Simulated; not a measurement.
# C₃H₂O: up Jacob's ladder to CCSD(T)

How much do the methods differ for C₃H₂O? The plan is to run it at one geometry with functionals of several rungs and with coupled cluster. The yardstick is the atomisation energy at the CCSD(T) limit.

Method: functionals in def2-TZVPP, the program's frozen cores in correlated methods; program: unnamed code, Gaussian basis.

Plan: LDA (SPW92), PBE-D4, revPBE-D4, BLYP-D4, r2SCAN-D4, B97M-V, PBE0-D4, B3LYP-D4, r2SCANh-D4, r2SCAN0-D4, HSE06-D4, BHLYP-D4, CAM-B3LYP-D4, LC-ωPBE, ωB97X-V, ωB97M-V, B2PLYP, PBE-QIDH; CCSD(T)/def2-SVP; CCSD(T)/def2-TZVPP; CCSD(T)/def2-QZVPP; extrapolation to the limit; RPA on PBE.

## (1) The geometry

All runs share one geometry, relaxed beforehand with PBE0-D4 in a triple-zeta def2 set.

SMILES `O=c1cc1`, 6 atoms, charge 0, spin multiplicity 1.

Atoms are counted from 1 here; the program's logs count them from 0.

Bond lengths: O1–C2 1.196 Å, C2–C3 1.424 Å, C2–C4 1.424 Å, C3–C4 1.339 Å, C3–H5 1.083 Å, C4–H6 1.083 Å. Angles: O1–C2–C3 152.0°, O1–C2–C4 152.0°, C3–C2–C4 56.1°, C2–C3–C4 62.0°, C2–C3–H5 154.0°, C4–C3–H5 144.1°, C2–C4–C3 62.0°, C2–C4–H6 154.0°, C3–C4–H6 144.1°.

## (2) LDA

This LDA is Slater exchange with PW92 correlation.

in.yaml reads:

```yaml
crystal:
  periodic: [false, false, false]
  atoms:
    - {symbol: O, position_ang: [-0.020132, -1.860645, 0.852058]}
    - {symbol: C, position_ang: [-0.008383, -0.772880, 0.353942]}
    - {symbol: C, position_ang: [0.589298, 0.229129, -0.462180]}
    - {symbol: C, position_ang: [-0.581244, 0.510078, 0.123637]}
    - {symbol: H, position_ang: [1.362111, 0.622759, -1.110324]}
    - {symbol: H, position_ang: [-1.341650, 1.271547, 0.242866]}
basis:
  gaussian: {orbitals: def2-TZVPP}
hamiltonian: {xc: lda}
output: {orbitals: {seedname: orbitals}}
```

The run is started by

```console
> dft run in.yaml --threads 2 --pin off --events-out ev --progress --plain --max-ram 32768MiB --backend cpu
```

Further steps of the session: PBE-D4 (GGA); revPBE-D4 (GGA); BLYP-D4 (GGA); r2SCAN-D4 (meta-GGA); B97M-V (meta-GGA); PBE0-D4 (hybrid); B3LYP-D4 (hybrid); r2SCANh-D4 (hybrid); r2SCAN0-D4 (hybrid); HSE06-D4 (hybrid); BHLYP-D4 (hybrid); CAM-B3LYP-D4 (range-separated); LC-ωPBE (range-separated); ωB97X-V (range-separated); ωB97M-V (range-separated); B2PLYP (double hybrid); PBE-QIDH (double hybrid); CCSD(T) in def2-SVP; CCSD(T) in def2-TZVPP; CCSD(T) in def2-QZVPP; RPA on PBE orbitals.

Q: Predict the results of all the runs planned. Wanted: atomisation energy, CCSD(T)/CBS; farthest beyond LDA; mean size of error, GGA; mean size of error, meta-GGA; mean size of error, hybrid; mean size of error, range-separated; mean size of error, double hybrid; gap, smallest and largest; T1 diagnostic.

The runs gave:

| quantity | value |
| --- | --- |
| atomisation energy, CCSD(T)/CBS | 654.0 kcal/mol |
| functionals within 3.3 kcal/mol (0.5 %) | B2PLYP |
| farthest beyond LDA | PBE-D4 (+40.7 kcal/mol) |
| mean size of error, GGA | 23.6 kcal/mol |
| mean size of error, meta-GGA | 10.4 kcal/mol |
| mean size of error, hybrid | 13.0 kcal/mol |
| mean size of error, range-separated | 7.1 kcal/mol |
| mean size of error, double hybrid | 2.5 kcal/mol |
| gap, smallest and largest | 3.15 eV (LDA (SPW92)), 10.94 eV (LC-ωPBE) |
| T1 diagnostic | 0.0160 |
| triples share of the correlation energy | 4.8 % |

In words: LDA overbinds by 128.8 kcal/mol (20 %). PBE-D4 is off by +40.7 kcal/mol. Double hybrids carry the basis error of their MP2 part in triple zeta, and no dispersion term here, so their miss is partly the set-up's. By mean error the best rung here is double hybrid (2.5 kcal/mol) and the worst beyond LDA is GGA (23.6 kcal/mol). The reference freezes the cores and leaves out relativity and excitations past (T), so misses under about 3.3 kcal/mol can't be ranked. Hartree-Fock recovers 69 % of the binding; the rest is correlation. CCSD(T) in def2-SVP is off by -27.1 kcal/mol, worse than the median functional, from the basis alone. Orbital gaps span 3.1 to 10.9 eV; exact exchange widens them.

**Sources of the measured values.**

Millimetre and submillimetre rotational spectroscopy of the gas gives, for the main isotopolog in its ground vibrational state, A₀ = 32040.6859 ± 0.0005 MHz and B₀ = 7825.00076 ± 0.00005 MHz [1]. These constants, like those below, refer to Watson's S reduction, and the uncertainties are one standard deviation [1].

Millimetre spectra of samples with natural isotopic composition give B₀ = 7816.5529 ± 0.0002 MHz with ¹³C at the carbonyl carbon, 7709.4761 ± 0.0001 MHz with ¹³C at one of the CH carbons, and 7344.8771 ± 0.0003 MHz with ¹⁸O [1]. For deuterium-enriched samples, A₀, B₀ and C₀ are 28049.092 ± 0.003, 7510.3156 ± 0.0001 and 5916.1823 ± 0.0001 MHz for the singly deuterated species, and 24535.524 ± 0.001, 7254.9417 ± 0.0001 and 5591.7853 ± 0.0001 MHz for the doubly deuterated one [1].

All these constants are averaged over zero-point vibration. For the main isotopolog, the equilibrium geometry given below implies static A and B values roughly half a per cent above the measured ones, a shift that far exceeds the experimental uncertainties.

A structure fit to the rotational constants of six isotopologs, with vibrational corrections calculated by all-electron MP2, gives semi-empirical equilibrium bond lengths of 120.05 ± 0.12 pm for C=O, 142.87 ± 0.10 pm for C–C, 134.468 ± 0.004 pm for C=C and 107.85 ± 0.02 pm for C–H [1]. The ring angle at the carbonyl carbon is 56.14 ± 0.04°, and the angle between the C–C and C–H bonds at a CH carbon is 153.73 ± 0.03° [1].

This geometry can be compared directly with an optimised structure, but it is not purely experimental, and the standard deviations of the fit may not cover errors in the calculated corrections. The C=O and C–C lengths are the least certain of the four, probably because the carbonyl carbon lies near the centre of mass: ¹³C substitution there lowers B₀ by only 8.448 MHz.

The dipole moment, quoted from earlier work, is 4.39 D and lies along the a axis, which coincides with the CO bond [1].

Sources

[1] "Rotational spectroscopy of isotopic cyclopropenone, $c$-H$_2$C$_3$O, and determination of its equilibrium structure" (2021, arXiv:2102.03570)
